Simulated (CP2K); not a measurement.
**PBE0/TZV2P-MOLOPT-PBE0-GTH (core potential) run of C2H4 (ethylene)**

Aim: the vertical singlet–triplet gap of C2H4 (ethylene) at PBE0/TZV2P-MOLOPT-PBE0-GTH (core potential), from 2 runs. 

Program for the calculation: CP2K 2026.2.

**Experimental background.**

Ethylene is a planar molecule of D₂h symmetry, its two CH₂ groups joined by a σ and a π bond, and the spin–spin couplings map this framework. They were measured by ¹³C NMR on gaseous, doubly enriched ¹³C₂H₄ at room temperature and extrapolated to zero density. The one-bond couplings are ¹J(C,C) = 67.92 ± 0.02 Hz and ¹J(C,H) = 156.03 ± 0.02 Hz, and ²J(C,H) is −2.55 Hz [1]. Between protons the coupling is 2.53 Hz within a CH₂ group, 11.81 Hz cis and 19.18 Hz trans across the double bond, each ± 0.02 Hz [1]. The absolute shieldings of the isolated molecule, referenced to external liquid TMS, are 64.367 ± 0.003 ppm for ¹³C and 25.462 ± 0.002 ppm for ¹H [1].

The molecular symmetry divides the vibrations into infrared-active and infrared-inactive sets. Gas-phase fundamentals quoted from earlier work include the active modes ν₇ (CH₂ wag) at 949.3, ν₁₂ (CH₂ scissoring) at 1443.5, ν₁₁ (CH stretch) at 2988.7 and ν₉ (CH stretch) at 3105.5 cm⁻¹, and the inactive ν₈ at 943 and ν₃ (scissoring) at 1342 cm⁻¹ [4]. Anharmonicity is decisive for the CH stretches, whose harmonic wavenumbers lie higher by roughly 150 cm⁻¹.

Condensed surroundings move these bands unevenly. For ethylene held in a type I clathrate hydrate at 6 K, tentative assignments put ν₇ at 949.54, a component of ν₁₂ at 1434.79, ν₁₁ at 2974.33 and ν₉ at 3090.16 cm⁻¹ [4]. The wag is thus almost unmoved, while the CH stretches fall by 14–15 cm⁻¹. Bands tentatively given to ν₈ (937.25), ν₄ (1023.79), ν₆ (1222.66) and ν₃ (1338.13 cm⁻¹) also appear there [4], presumably because the water cage lowers the symmetry. Ethylene formed by adding hydrogen atoms to C₂H₂ ice at 10 K shows ν₇ at 956 and ν₁₂ at 1437 cm⁻¹ in reflection–absorption spectra [3]; the wag is here about 7 cm⁻¹ above its gas value.

Ethylene gas flowing in argon over activated carbon gave bands at 950, 1420, 2970 and 3129 cm⁻¹ [5]. The first agrees with ν₇. The others lie 19–24 cm⁻¹ from the nearest infrared-active gas-phase fundamentals listed here, possibly because they mark maxima of rotational envelopes, and are doubtful as band origins.

The π electrons give rise to the first strong absorption in the vacuum ultraviolet. At 1 mbar, ethylene gas shows a doublet with peaks at 172.8 and 174.1 nm [6], or 7.1–7.2 eV. The peaks stand on a continuum, and added argon shifts them to the red [6]. They fall where the π→3s Rydberg transition is known to begin, overlapping the broad π→π* band, so neither is a vertical π→π* energy.

Although it has no dipole moment, the neutral molecule binds a positron: resonant annihilation in low-pressure gas gives a binding energy of 20 ± 10 meV, the wide error bar reflecting additional uncertainties in the measurement [2].

Sources

[1] "Gas-Phase Studies of NMR Shielding and Indirect Spin–Spin Coupling in 13C-Enriched Ethane and Ethylene" (2024, doi:10.3390/molecules29184460)
[2] "Effect of chlorination on positron binding to hydrocarbons: experiment and theory" (2021, arXiv:2104.05338)
[3] "Formation of complex molecules in translucent clouds: Acetaldehyde, vinyl alcohol, ketene, and ethanol via nonenergetic processing of C2H2 ice" (2020, arXiv:2002.06971)
[4] "Infrared spectroscopy of clathrate hydrates for planetary science: the ethylene case" (2021, arXiv:2104.07107)
[5] "Ethylene Elimination Using Activated Carbons Obtained from Baru (Dipteryx alata vog.) Waste and Impregnated with Copper Oxide" (2024, doi:10.3390/molecules29122717)
[6] "Absorption spectroscopy of xenon and ethylene-noble gas mixtures at high pressure: Towards Bose-Einstein condensation of vacuum ultraviolet photons" (2016, arXiv:1608.00502)

This is context; the session makes no direct comparison.

### 1 The system as given

The species is C2H4 (6 atoms), meant as a singlet with charge 0. As SMILES, `C=C`. The shape is that of a PBE0-D4/def2-TZVP optimisation.

Bond lengths: C1–C2 1.323 Å, C1–H3 1.085 Å, C1–H4 1.085 Å, C2–H5 1.085 Å, C2–H6 1.085 Å. Angles: C1–C2–H5 121.7°, C1–C2–H6 121.7°, C2–C1–H3 121.7°, C2–C1–H4 121.7°, H5–C2–H6 116.7°, H3–C1–H4 116.7°.

### 2 The energy at PBE0/TZV2P-MOLOPT-PBE0-GTH (core potential)

The input, job.inp:

```
&GLOBAL
  PROJECT job
  RUN_TYPE ENERGY
  PRINT_LEVEL MEDIUM
&END
&FORCE_EVAL
  METHOD QS
  &DFT
    BASIS_SET_FILE_NAME BASIS_MOLOPT_UZH
    BASIS_SET_FILE_NAME BASIS_ADMM_UZH
    POTENTIAL_FILE_NAME POTENTIAL_UZH
    &QS
      METHOD GPW
      EPS_DEFAULT 1.0E-10
    &END
    # plane-wave cutoff in Ry
    &MGRID
      CUTOFF 400
      REL_CUTOFF 50
      NGRIDS 4
    &END
    &POISSON
      PERIODIC NONE
      POISSON_SOLVER MULTIPOLE
    &END
    &SCF
      SCF_GUESS ATOMIC
      EPS_SCF 1.0E-06
      MAX_SCF 40
      &OT
        MINIMIZER DIIS
        PRECONDITIONER FULL_ALL
      &END
      &OUTER_SCF
        EPS_SCF 1.0E-06
        MAX_SCF 8
      &END
    &END
    &XC
      &XC_FUNCTIONAL
        &PBE
          SCALE_X 0.75
          SCALE_C 1.0
        &END
      &END
      &HF
        FRACTION 0.25
        &SCREENING
          EPS_SCHWARZ 1.0E-09
        &END
        &MEMORY
          MAX_MEMORY 1050
        &END
      &END
    &END
    &AUXILIARY_DENSITY_MATRIX_METHOD
      ADMM_TYPE ADMMS
      EXCH_CORRECTION_FUNC PBEX
    &END
    &PRINT
      &MOMENTS
        PERIODIC F
        REFERENCE COM
        MAX_MOMENT 1
      &END
      &MO_CUBES
        NLUMO 1
        NHOMO -1
        WRITE_CUBE F
      &END
      &HIRSHFELD OFF
      &END
    &END
  &END
  # structure
  &SUBSYS
    &CELL
      ABC 7.7 9.8 9.3
      PERIODIC NONE
    &END
    &COORD
      C     -0.087440    -0.639940    -0.142820
      C      0.087490     0.639940     0.142810
      H      0.031980    -1.412740     0.608940
      H     -0.357440    -0.969100    -1.140500
      H     -0.032090     1.412740    -0.608910
      H      0.357510     0.969090     1.140480
    &END
    &TOPOLOGY
      &CENTER_COORDINATES
      &END
    &END
    &KIND C
      BASIS_SET ORB TZV2P-MOLOPT-PBE0-GTH-q4
      BASIS_SET AUX_FIT admm-tzp-q4
      POTENTIAL GTH-PBE0-q4
    &END
    &KIND H
      BASIS_SET ORB TZV2P-MOLOPT-PBE0-GTH-q1
      BASIS_SET AUX_FIT admm-tzp-q1
      POTENTIAL GTH-PBE0-q1
    &END
  &END
&END
```

Launch:

```console
$ OMP_NUM_THREADS=1 cp2k.psmp job.inp > job.out
```

Output:

```text
CP2K| version string:                                       CP2K version 2026.2
[...]
 GLOBAL| Method name                                                        CP2K
[...]
 GLOBAL| Run type                                                         ENERGY
[...]
 DFT| Spin restricted Kohn-Sham (RKS) calculation                            RKS
 DFT| Multiplicity                                                             1
[...]
 DFT| Charge                                                                   0
[...]
 FUNCTIONAL| PBE:
 QS| Method:                                                                 GPW
[...]
 QS| Density cutoff [a.u.]:                                                200.0
[...]
 QS| Relative density cutoff [a.u.]:                                        25.0
[...]
                             - Atoms:                                          6
[...]
                             - Spherical basis functions:                    114
[...]
 Number of electrons:                                                         12
[...]
     1 OT DIIS     0.15E+00    1.7     0.17841223       -12.4298205842 -1.24E+01
[...]
    17 OT DIIS     0.15E+00    1.5     0.00000058       -13.7325830228 -7.63E-11
  *** SCF run converged in    17 steps ***
[...]
  Overlap energy of the core charge distribution:               0.00000292391823
  Self energy of the core charge distribution:                -32.16616544707374
  Core Hamiltonian energy:                                     10.25777668999175
  Hartree energy:                                              13.05609186421494
  Exchange-correlation energy:                                 -3.75794726530682
  Hartree-Fock Exchange energy:                                -1.12234178857514
  Total energy:                                               -13.73258302283077
[...]
                     Mulliken Population Analysis
 #  Atom  Element  Kind  Atomic population                           Net charge
       1     C        1          4.116583                             -0.116583
       2     C        1          4.116585                             -0.116585
       3     H        2          0.941720                              0.058280
       4     H        2          0.941697                              0.058303
       5     H        2          0.941720                              0.058280
       6     H        2          0.941696                              0.058304
 # Total charge                             12.000000                  0.000000
[...]
  Dipole moment [Debye]
    X= -0.1042395E-03 Y= -0.8503481E-06 Z=  0.2585324E-04  Total=      0.0001074
[...]
 WARNING : did not converge in ot_eigensolver
 number of iterations          299  exceeded maximum
 current gradient / target gradient   3.6103088366781621E-005  /    1.0000000000000001E-005
[...]
 HOMO - LUMO gap [eV] :    8.050027
 ENERGY| Total FORCE_EVAL ( QS ) energy [hartree]            -13.732583022830774
[...]
```

Wall time 27 s (1 thread of Arm Neoverse V2, shared host); peak memory 0.71 GiB.

### 3 The triplet at the same level

The input, molecule.xyz:

```xyz
6

C     -0.087440    -0.639940    -0.142820
C      0.087490     0.639940     0.142810
H      0.031980    -1.412740     0.608940
H     -0.357440    -0.969100    -1.140500
H     -0.032090     1.412740    -0.608910
H      0.357510     0.969090     1.140480
```

The input, gas.inp:

```
&GLOBAL
  PROJECT_NAME gas
  RUN_TYPE ENERGY
  PRINT_LEVEL MEDIUM
&END GLOBAL

&FORCE_EVAL
  METHOD QS
  &DFT
    BASIS_SET_FILE_NAME BASIS_MOLOPT_UZH
    BASIS_SET_FILE_NAME BASIS_ADMM_UZH
    POTENTIAL_FILE_NAME POTENTIAL_UZH
    MULTIPLICITY 3
    LSD T
    &QS
      METHOD GPW
      EPS_DEFAULT 1.0E-10
    &END QS
    &MGRID
      CUTOFF 400
      REL_CUTOFF 50
      NGRIDS 4
    &END MGRID
    &POISSON
      PERIODIC NONE
      POISSON_SOLVER MULTIPOLE
    &END POISSON
    &SCF
      SCF_GUESS ATOMIC
      EPS_SCF 1.0E-06
      MAX_SCF 40
      &OT
        MINIMIZER CG
        PRECONDITIONER FULL_ALL
      &END OT
      &OUTER_SCF
        EPS_SCF 1.0E-06
        MAX_SCF 5
      &END OUTER_SCF
    &END SCF
    &XC
      &XC_FUNCTIONAL
        &PBE
          SCALE_X 0.75
          SCALE_C 1.0
        &END PBE
      &END XC_FUNCTIONAL
      &HF
        FRACTION 0.25
        &SCREENING
          EPS_SCHWARZ 1.0E-09
        &END SCREENING
        &MEMORY
          MAX_MEMORY 1050
        &END MEMORY
      &END HF
    &END XC
    &AUXILIARY_DENSITY_MATRIX_METHOD
      ADMM_TYPE ADMMS
      EXCH_CORRECTION_FUNC PBEX
    &END AUXILIARY_DENSITY_MATRIX_METHOD
    &PRINT
      &MOMENTS
        PERIODIC F
        REFERENCE COM
        MAX_MOMENT 1
      &END MOMENTS
      &MO_CUBES
        NLUMO 5
        NHOMO -1
        WRITE_CUBE F
      &END MO_CUBES
      &HIRSHFELD OFF
      &END HIRSHFELD
    &END PRINT
  &END DFT
  &SUBSYS
    &CELL
      ABC 7.7 9.8 9.3
      PERIODIC NONE
    &END CELL
    &TOPOLOGY
      COORD_FILE_NAME molecule.xyz
      COORD_FILE_FORMAT XYZ
      &CENTER_COORDINATES
      &END CENTER_COORDINATES
    &END TOPOLOGY
    &KIND C
      BASIS_SET ORB TZV2P-MOLOPT-PBE0-GTH-q4
      BASIS_SET AUX_FIT admm-tzp-q4
      POTENTIAL GTH-PBE0-q4
    &END KIND
    &KIND H
      BASIS_SET ORB TZV2P-MOLOPT-PBE0-GTH-q1
      BASIS_SET AUX_FIT admm-tzp-q1
      POTENTIAL GTH-PBE0-q1
    &END KIND
  &END SUBSYS
&END FORCE_EVAL
```

Launch:

```console
$ OMP_NUM_THREADS=1 cp2k.psmp -i gas.inp -o gas.out
```

Output, shortened:

```text
CP2K| version string:                                       CP2K version 2026.2
[...]
 GLOBAL| Method name                                                        CP2K
[...]
 GLOBAL| Run type                                                         ENERGY
[...]
 DFT| Spin unrestricted (spin-polarized) Kohn-Sham calculation               UKS
 DFT| Multiplicity                                                             3
[...]
 DFT| Charge                                                                   0
[...]
 FUNCTIONAL| PBE:
 QS| Method:                                                                 GPW
[...]
 QS| Density cutoff [a.u.]:                                                200.0
[...]
 QS| Relative density cutoff [a.u.]:                                        25.0
[...]
                             - Atoms:                                          6
[...]
                             - Spherical basis functions:                    114
[...]
 Number of electrons:                                                          7
[...]
     1 OT CG       0.15E+00    4.0     0.08109775       -12.3406140428 -1.23E+01
[...]
    19 OT CG       0.27E+00    3.8     0.00000060       -13.5785604843 -2.57E-10
  *** SCF run converged in    19 steps ***
[...]
  Overlap energy of the core charge distribution:               0.00000292391823
  Self energy of the core charge distribution:                -32.16616544707374
  Core Hamiltonian energy:                                     10.59983749243091
  Hartree energy:                                              12.94660243847909
  Exchange-correlation energy:                                 -3.80924336216925
  Hartree-Fock Exchange energy:                                -1.14959452987669
  Total energy:                                               -13.57856048429145
[...]
                     Mulliken Population Analysis
 #  Atom  Element  Kind  Atomic population (alpha,beta) Net charge  Spin moment
       1     C        1         2.581028     1.540221    -0.121249     1.040807
       2     C        1         2.581025     1.540224    -0.121249     1.040801
       3     H        2         0.459452     0.479853     0.060696    -0.020401
[...]
  Dipole moment [Debye]
    X= -0.9339240E-04 Y=  0.1291564E-04 Z=  0.1571883E-04  Total=      0.0000956
[...]
 HOMO - LUMO gap [eV] :    5.961519
 ENERGY| Total FORCE_EVAL ( QS ) energy [hartree]            -13.578560484291453
[...]
```

Run time: 2.1 min. Hardware: 1 thread of Arm Neoverse V2, shared host; peak memory 0.94 GiB.

### 4 Summary of results

At PBE0/TZV2P-MOLOPT-PBE0-GTH (core potential):

```
                                        quantity         value
                           singlet: total energy  -13.73258 Eh
                          singlet: dipole moment        0.00 D
                            singlet: HOMO energy      -7.88 eV
                            singlet: LUMO energy       0.17 eV
                          singlet: HOMO–LUMO gap       8.05 eV
                           triplet: total energy  -13.57856 Eh
                          triplet: dipole moment        0.00 D
     triplet: HOMO energy (highest over α and β)      -3.57 eV
                                   triplet: ⟨S²⟩         2.009
vertical energy of the triplet above the singlet      4.191 eV
```

In words: At this shape the triplet lies 4.19 eV (97 kcal/mol) above the singlet.
